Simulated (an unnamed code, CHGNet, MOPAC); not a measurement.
# Ladder of methods for the elastic constant C11 of zinc-blende BAs

Reference value: 285 GPa (measured, room temperature, not corrected to a static lattice; as tabulated in Kang et al. (2019), arXiv:1911.11281).

| level (code) | value (GPa) | cell (Å³/atom) |
|---|---|---|
| PM7 semi-empirical Hartree-Fock (MOPAC) | 365 | 13.31 |
| CHGNet-r²SCAN | 141 | 13.98 |
| LDA (unnamed code) | 290 | 13.25 |
| BLYP (unnamed code) | ___ | 14.45 |
| PBE (unnamed code) | ___ | 13.90 |
| PBEsol (unnamed code) | 278 | 13.55 |
| revPBE (unnamed code) | 260 | 14.11 |
| RPBE (unnamed code) | 258 | 14.18 |
| PBE-D3(BJ) (unnamed code) | 279 | 13.52 |
| r²SCAN (unnamed code) | 289 | 13.68 |
| r²SCAN+rVV10 (unnamed code) | 292 | 13.61 |
| PBE0 (unnamed code) | ___ | 13.57 |

### Question
Fill in the missing entries.

### Answer

- BLYP (unnamed code), value (GPa): 251
- PBE (unnamed code), value (GPa): 267
- PBE0 (unnamed code), value (GPa): 297

Differences against the reference: PM7 semi-empirical Hartree-Fock (MOPAC) +28 %, CHGNet-r²SCAN -51 %, LDA +1.8 %, BLYP -11.9 %, PBE -6.3 %, PBEsol -2.5 %, revPBE -8.8 %, RPBE -9.5 %, PBE-D3(BJ) -2.1 %, r²SCAN +1.4 %, r²SCAN+rVV10 +2.5 %, PBE0 +4.2 %.

The reference is not for a static lattice or low temperature, so close values are not ranked against it. Off by more than 25 %, or 35 % on the side where a correction would as a rule narrow the miss (bounds picked here): CHGNet-r²SCAN (-51 %).

The measured value isn't corrected to a static lattice, so vibrations enter the comparison. A static lattice is as a rule stiffer than a warm one, by over a tenth in soft solids.  PM7 semi-empirical Hartree-Fock (MOPAC): the method was fitted mainly to molecules. PM7 semi-empirical Hartree-Fock (MOPAC): the run uses a supercell at the zone centre in place of a k mesh. PBE-D3(BJ): the dispersion coefficients are held fixed in the derivatives. Each level is taken at its own relaxed cell. Cutoffs and k meshes differ between the levels. The unnamed code's density-functional and Hartree–Fock values are scalar-relativistic unless marked +SOC, with PAW data made under PBE.

Machine-learned potentials (CHGNet-r²SCAN) are trained on DFT data: a solid inside that data is no test of them.

Differences are worked out from the printed values.
